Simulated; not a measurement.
Task: Rb (bcc (W type), Im-3m) is relaxed with PBEsol in a plane-wave PAW code. What lattice parameters of the conventional cell result?

Result: a = 5.573 Å.

Measured, for comparison: a (Å) 5.576 [static lattice; 0 K; as given in Gábor I. Csonka, John P. Perdew, Adrienn Ruzsinszky et al., Physical Review B (2009), arXiv:0903.4037] against 5.573. The calculation is for a static lattice.

Symmetry was held in the PBEsol relaxation.

Potentials: the later of the program's two PAW sets.
